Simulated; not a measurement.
Results of PBEsol-D3(BJ) (plane waves, PAW) for chalcopyrite AgGaSe2.

Run with plane-wave cutoff 520 eV, 8×8×8 k mesh, Fermi–Dirac smearing 0.01 eV, no spin polarisation, scalar-relativistic PAW data made under PBE.

The cell is scaled about its equilibrium volume:

Shape and atoms are relaxed at each volume.

```tsv
V (Å³/atom)	P (GPa)	direct gap at Γ (eV)	c (Å)	a (Å)
22.568	2.97	0.439	10.716	5.805
23.038	1.41	0.376	10.844	5.830
23.509	0.00	0.318	10.946	5.862
23.979	-1.25	0.263	11.042	5.894
24.449	-2.36	0.212	11.133	5.928
```

A straight line through the gaps at Γ against ln V gives a volume deformation potential dE_g(Γ)/d ln V of -2.8 eV: the gap at Γ widens under compression.

Measured, for comparison: band gap 1.83 eV (temperature not stated, no zero-point or thermal correction, direct or pseudo-direct at Γ; as tabulated in Ghosh et al. (2024), arXiv:2401.16805).

Spin–orbit coupling is not included.
